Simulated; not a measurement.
**CHB (triplet): wave-function methods side by side at distance B1–C2 = 1.189 Å, cc-pVDZ**

How much of the correlation energy of CHB (triplet) does each wave-function method recover here?

Computed with an electronic-structure code, Gaussian basis. Level: cc-pVDZ, core rule «outside noble gas», up to 2 orbitals frozen.

Plan: UHF; CCSD(T) on ROHF; CCSD(T) on UHF; BCCD(T) on ROHF; CISD; CCSDT(Q) on ROHF; CCSDT(Q) on UHF; CASSCF and MRCISD+Q, 4 electrons in 4 orbitals; CASSCF and NEVPT2, 4 electrons in 4 orbitals; CASSCF and MRCISD+Q, 8 electrons in 9 orbitals; CASSCF and NEVPT2, 8 electrons in 9 orbitals.

12 further runs of the same task are left out: 1 for a known fault of the program, 8 that didn't finish, 3 set aside as unsound or not needed.

**1. The geometry**

The geometry derives from a PBE0/def2-TZVP stationary point (not a proven minimum). One bond is set to the value named and the two fragments are kept rigid.

3 atoms, charge 0, spin multiplicity 3.

Atoms are counted from 1 here; the program's logs count them from 0.

Bond lengths: B1–C2 1.189 Å, C2–H3 1.071 Å. Angles: B1–C2–H3 180.0°.

Geometry (Å):

```xyz
3

B     0.0000    0.0000    1.1496
C     0.0000    0.0000   -0.0394
H     0.0000    0.0000   -1.1102
```

In the tables R marks a restricted open-shell determinant and U an unrestricted one; 'valence' is the active space of 8 electrons in 9 orbitals; 'pair' is the active space of 4 electrons in 4 orbitals; energies count from the table's Hartree-Fock row.

**2. UHF**

Input file in.yaml:

```yaml
crystal:
  periodic: [false, false, false]
  atoms:
    - {symbol: B, position_ang: [0.000000, 0.000000, 1.149601]}
    - {symbol: C, position_ang: [0.000000, 0.000000, -0.039399]}
    - {symbol: H, position_ang: [0.000000, 0.000000, -1.110201]}
basis:
  gaussian: {orbitals: cc-pVDZ}
magnetization: {spin_polarized: true, initial_magnetization: 2}
hamiltonian: {xc: hf}
output: {orbitals: {seedname: orbitals}}
```

Command:

```sh
dft run in.yaml --threads 1 --pin off --events-out ev --progress --plain --max-ram 2393MiB
```

The program printed:

```text
Functional definition: HF
  name "HF"
  cite "Fock, Z. Phys. 61, 126 (1930) doi:10.1007/BF01340294"
  parent pbe
  exchange = exact_x
  correlation = 0
310 factors; integrals over basis functions are off by at most 1.2e-3 eV
mean field evaluation 1: about -1710.4397 eV, gradient 1.4e1 eV
mean field evaluation 2: about -1710.4423 eV, gradient 1.4e1 eV
mean field evaluation 4: about -1712.0537 eV, gradient 2.2e0 eV
mean field evaluation 8: about -1712.1572 eV, gradient 1.4e-1 eV
mean field evaluation 16: about -1711.8172 eV, gradient 5.5e0 eV
mean field -1712.15811893 eV, -62.9206503282 hartree, gradient 5.3e-5 eV, S^2 2.021466; 0 other end points of the search recorded, 0 dependent functions left out
reference -1712.15811893 eV, -62.9206503282 hartree; 7, 5 occupied and 26, 28 virtual orbitals, 310 factors
Total energy: -1712.15811893 eV, -62.9206503282 hartree
```

Run time: 0.12 s. Hardware: 1 thread of Arm Neoverse V2, shared host.

From the report: ⟨S²⟩ of the determinant 2.021 (pure triplet: 2.00).

**3. CCSD(T) on ROHF**

Edit in.yaml of step 2 so:

```diff
@@ -8,4 +8,3 @@
   gaussian: {orbitals: cc-pVDZ}
-magnetization: {spin_polarized: true, initial_magnetization: 2}
-hamiltonian: {xc: hf}
-output: {orbitals: {seedname: orbitals}}
+magnetization: {spin_polarized: false, initial_magnetization: 2}
+correlation: {method: ccsd_t, electrons: outside_noble_gas}
```

The command is unchanged.

The program printed, cut to the lines that bear on the results:

```text
Functional definition: HF
  name "HF"
  cite "Fock, Z. Phys. 61, 126 (1930) doi:10.1007/BF01340294"
  parent pbe
[...]
310 factors; integrals over basis functions are off by at most 1.2e-3 eV
[...]
mean field -1712.06275721 eV, -62.9171458498 hartree, gradient 2.7e-6 eV, S^2 2.000000; 5 other end points of the search recorded, 0 dependent functions left out
determinant -1712.06275721 eV, -62.9171458498 hartree, with singles and doubles -1716.75331135 eV, -63.0895205350 hartree
determinant -1709.81688719 eV, -62.8346116487 hartree, with singles and doubles -1714.44398065 eV, -63.0046541969 hartree
2 core orbitals not correlated: weight in the atoms' cores, before any rotation towards them, 1.000 or more for the frozen orbitals, at most 0.000 for the correlated occupied ones
reference -1712.06275721 eV, -62.9171458498 hartree; 5, 3 occupied and 26, 28 virtual orbitals, 310 factors
second order -4.01613915 eV of doubles, -0.05091654 eV of singles
cycle   1  -4.69075714 eV  change   -2.0e-4 eV  update   5.8e-4
[...]
cycle   6  -4.69107478 eV  change   -6.9e-6 eV  update   4.9e-6
perturbative correction -0.14300557 eV, -0.0052553577 hartree
Total energy: -1716.89683756 eV, -63.0947950259 hartree
```

Wall time 0.57 s (1 thread of Arm Neoverse V2, shared host).

From the report: correlation -4.8341 eV; T1 0.018; largest double amplitude 0.07.

**4. CCSD(T) on UHF**

Edit in.yaml of step 3 so:

```diff
@@ -8,3 +8,3 @@
   gaussian: {orbitals: cc-pVDZ}
-magnetization: {spin_polarized: false, initial_magnetization: 2}
+magnetization: {spin_polarized: true, initial_magnetization: 2}
 correlation: {method: ccsd_t, electrons: outside_noble_gas}
```

Launched as before.

The program printed, cut to the lines that bear on the results:

```text
Functional definition: HF
  name "HF"
  cite "Fock, Z. Phys. 61, 126 (1930) doi:10.1007/BF01340294"
  parent pbe
[...]
310 factors; integrals over basis functions are off by at most 1.2e-3 eV
[...]
mean field -1712.15811893 eV, -62.9206503282 hartree, gradient 1.9e-6 eV, S^2 2.021467; 3 other end points of the search recorded, 0 dependent functions left out
determinant -1712.15811893 eV, -62.9206503282 hartree, with singles and doubles -1716.75502273 eV, -63.0895834269 hartree
determinant -1709.96312455 eV, -62.8399857725 hartree, with singles and doubles -1714.44758706 eV, -63.0047867301 hartree
2 core orbitals not correlated: weight in the atoms' cores, before any rotation towards them, 1.000 or more for the frozen orbitals, at most 0.000 for the correlated occupied ones
reference -1712.15811893 eV, -62.9206503282 hartree; 5, 3 occupied and 26, 28 virtual orbitals, 310 factors
second order -3.96091016 eV of doubles, -0.00000000 eV of singles
cycle   1  -4.59706326 eV  change   -1.6e-4 eV  update   6.7e-4
[...]
cycle   7  -4.59739224 eV  change    1.8e-6 eV  update   2.9e-6
perturbative correction -0.14131057 eV, -0.0051930678 hartree
Total energy: -1716.89682174 eV, -63.0947944445 hartree
```

It took 0.54 s on 1 thread of Arm Neoverse V2, shared host.

From the report: ⟨S²⟩ of the determinant 2.021 (pure triplet: 2.00); correlation -4.7387 eV; T1 0.017; largest double amplitude 0.07.

**5. BCCD(T) on ROHF**

Edit in.yaml of step 4 so:

```diff
@@ -8,3 +8,3 @@
   gaussian: {orbitals: cc-pVDZ}
-magnetization: {spin_polarized: true, initial_magnetization: 2}
-correlation: {method: ccsd_t, electrons: outside_noble_gas}
+magnetization: {spin_polarized: false, initial_magnetization: 2}
+correlation: {method: bccd_t, electrons: outside_noble_gas}
```

The command is unchanged.

The program printed, cut to the lines that bear on the results:

```text
Functional definition: HF
  name "HF"
  cite "Fock, Z. Phys. 61, 126 (1930) doi:10.1007/BF01340294"
  parent pbe
[...]
310 factors; integrals over basis functions are off by at most 1.2e-3 eV
[...]
mean field -1712.06275721 eV, -62.9171458498 hartree, gradient 2.7e-6 eV, S^2 2.000000; 5 other end points of the search recorded, 0 dependent functions left out
determinant -1712.06275721 eV, -62.9171458498 hartree, with singles and doubles -1716.75331135 eV, -63.0895205350 hartree
determinant -1709.81688719 eV, -62.8346116487 hartree, with singles and doubles -1714.44398065 eV, -63.0046541969 hartree
2 core orbitals not correlated: weight in the atoms' cores, before any rotation towards them, 1.000 or more for the frozen orbitals, at most 0.000 for the correlated occupied ones
reference -1712.06275721 eV, -62.9171458498 hartree; 5, 3 occupied and 26, 28 virtual orbitals, 310 factors
second order -4.01613915 eV of doubles, -0.05091654 eV of singles
cycle   1  -4.68683345 eV  change    3.7e-3 eV  update   4.4e-3
[...]
cycle   8  -4.68682280 eV  change   -1.2e-6 eV  update   5.9e-6
perturbative correction -0.14644647 eV, -0.0053818087 hartree
Total energy: -1716.89602649 eV, -63.0947652196 hartree
```

Wall time 0.69 s (1 thread of Arm Neoverse V2, shared host).

From the report: correlation -4.8333 eV; largest double amplitude 0.07.

**6. CISD**

Edit in.yaml of step 5 so:

```diff
@@ -9,2 +9,2 @@
 magnetization: {spin_polarized: false, initial_magnetization: 2}
-correlation: {method: bccd_t, electrons: outside_noble_gas}
+correlation: {active_space: {ras: {orbitals: [3, 2, 26], electrons: 8, max_holes: 2, max_particles: 2}, fixed_orbitals: true}}
```

Launched as before.

The program printed:

```text
Functional definition: HF
  name "HF"
  cite "Fock, Z. Phys. 61, 126 (1930) doi:10.1007/BF01340294"
  parent pbe
  exchange = exact_x
  correlation = 0
310 factors; integrals over basis functions are off by at most 1.2e-3 eV
mean field evaluation 1: about -1710.5077 eV, gradient 1.7e1 eV
mean field evaluation 2: about -1710.5102 eV, gradient 1.7e1 eV
mean field evaluation 4: about -1712.0315 eV, gradient 2.1e0 eV
mean field evaluation 8: about -1712.0628 eV, gradient 1.2e-4 eV
mean field evaluation 16: about -1712.0628 eV, gradient 1.2e-4 eV
mean field evaluation 32: about -1712.0534 eV, gradient 8.8e-1 eV
mean field -1712.06275721 eV, -62.9171458498 hartree, gradient 2.7e-6 eV, S^2 2.000000; 5 other end points of the search recorded, 0 dependent functions left out
reference -1712.06275721 eV, -62.9171458498 hartree; 7, 5 occupied and 26, 28 virtual orbitals, 310 factors
state -1716.55211888 eV, -63.0821268478 hartree
Total energy: -1716.55211888 eV, -63.0821268478 hartree
```

Wall time 0.75 s (1 thread of Arm Neoverse V2, shared host).

From the report: 14,712 determinants.

**7. CCSDT(Q) on ROHF**

Edit in.yaml of step 6 so:

```diff
@@ -9,2 +9,2 @@
 magnetization: {spin_polarized: false, initial_magnetization: 2}
-correlation: {active_space: {ras: {orbitals: [3, 2, 26], electrons: 8, max_holes: 2, max_particles: 2}, fixed_orbitals: true}}
+correlation: {method: ccsdt_q, electrons: outside_noble_gas}
```

Launched as before.

The program printed, cut to the lines that bear on the results:

```text
Functional definition: HF
  name "HF"
  cite "Fock, Z. Phys. 61, 126 (1930) doi:10.1007/BF01340294"
  parent pbe
[...]
573 factors; integrals over basis functions are off by at most 1.8e-7 eV
[...]
mean field -1712.06277911 eV, -62.9171466544 hartree, gradient 2.7e-6 eV, S^2 2.000000; 5 other end points of the search recorded, 0 dependent functions left out
determinant -1712.06277911 eV, -62.9171466544 hartree, with singles and doubles -1716.75333098 eV, -63.0895212562 hartree
determinant -1709.81690611 eV, -62.8346123442 hartree, with singles and doubles -1714.44399854 eV, -63.0046548545 hartree
2 core orbitals not correlated: weight in the atoms' cores, before any rotation towards them, 1.000 or more for the frozen orbitals, at most 0.000 for the correlated occupied ones
reference -1712.06277911 eV, -62.9171466544 hartree; 5, 3 occupied and 26, 28 virtual orbitals, 573 factors
second order -4.01614731 eV of doubles, -0.05091662 eV of singles
cycle   1  -4.50436334 eV  change   -4.4e-1 eV  update   5.9e-2
[...]
cycle  16  -4.85725855 eV  change   -2.5e-7 eV  update   6.6e-7
perturbative correction -0.00887844 eV, -0.0003262767 hartree
Total energy: -1716.92891610 eV, -63.0959738905 hartree
```

Wall time 4.8 s (1 thread of Arm Neoverse V2, shared host).

From the report: correlation -4.8661 eV; T1 0.018; largest double amplitude 0.08.

**8. CCSDT(Q) on UHF**

Edit in.yaml of step 7 so:

```diff
@@ -8,3 +8,3 @@
   gaussian: {orbitals: cc-pVDZ}
-magnetization: {spin_polarized: false, initial_magnetization: 2}
+magnetization: {spin_polarized: true, initial_magnetization: 2}
 correlation: {method: ccsdt_q, electrons: outside_noble_gas}
```

Same command.

The program printed, cut to the lines that bear on the results:

```text
Functional definition: HF
  name "HF"
  cite "Fock, Z. Phys. 61, 126 (1930) doi:10.1007/BF01340294"
  parent pbe
[...]
573 factors; integrals over basis functions are off by at most 1.8e-7 eV
[...]
mean field -1712.15814096 eV, -62.9206511377 hartree, gradient 1.9e-6 eV, S^2 2.021467; 3 other end points of the search recorded, 0 dependent functions left out
determinant -1712.15814096 eV, -62.9206511377 hartree, with singles and doubles -1716.75504247 eV, -63.0895841525 hartree
determinant -1709.96314316 eV, -62.8399864565 hartree, with singles and doubles -1714.44760440 eV, -63.0047873673 hartree
2 core orbitals not correlated: weight in the atoms' cores, before any rotation towards them, 1.000 or more for the frozen orbitals, at most 0.000 for the correlated occupied ones
reference -1712.15814096 eV, -62.9206511377 hartree; 5, 3 occupied and 26, 28 virtual orbitals, 573 factors
second order -3.96091810 eV of doubles, -0.00000000 eV of singles
cycle   1  -4.39728039 eV  change   -4.4e-1 eV  update   5.9e-2
[...]
cycle  16  -4.76237006 eV  change    2.1e-7 eV  update   7.7e-7
perturbative correction -0.00900812 eV, -0.0003310422 hartree
Total energy: -1716.92951913 eV, -63.0959960515 hartree
```

It took 4.2 s on 1 thread of Arm Neoverse V2, shared host.

From the report: ⟨S²⟩ of the determinant 2.021 (pure triplet: 2.00); correlation -4.7714 eV; T1 0.018; largest double amplitude 0.08.

[end of part 1 of 2]
